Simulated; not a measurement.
Data:

Mg₂Sn:
```cif
data_Mg8Sn4
_chemical_formula_sum 'Sn4 Mg8'
_space_group_name_H-M_alt 'Fm-3m'
_space_group_IT_number 225
_space_group_name_Hall '-F 4 2 3'
_cell_length_a 6.81642
_cell_length_b 6.81642
_cell_length_c 6.81642
_cell_angle_alpha 90.000
_cell_angle_beta 90.000
_cell_angle_gamma 90.000
loop_
_atom_site_label
_atom_site_type_symbol
_atom_site_symmetry_multiplicity
_atom_site_Wyckoff_symbol
_atom_site_fract_x
_atom_site_fract_y
_atom_site_fract_z
_atom_site_occupancy
Sn1 Sn 4 a 0.00000 0.00000 0.00000 1
Mg1 Mg 8 c 0.25000 0.25000 0.25000 1
```
(The calculation used a cell of 3 atoms; values per cell refer to that cell.)

This is the PBE-relaxed structure.

All from plane-wave PAW PBE, unless another level is named. Estimate the formation energy from the elements (no fitted shifts).

-192 meV/atom.

Give the density of states at the Fermi level.

0.06 states/eV per atom (mean over ±0.08 eV).

The cell was relaxed with PBE under the symmetry of its start. The measured gap is 0.36 eV (indirect, Γ–X; temperature not stated; as given in Byungki Ryu, Sungjin Park, Eun-Ae Choi et al., Journal of the Korean Physical Society (2019), arXiv:1905.06140), which this level misses. The references are the lowest solids computed at this level, not always the standard phases. Scalar-relativistic: spin–orbit coupling is off unless named, which matters more the heavier the elements.

Potentials: the later of the program's two PAW sets.
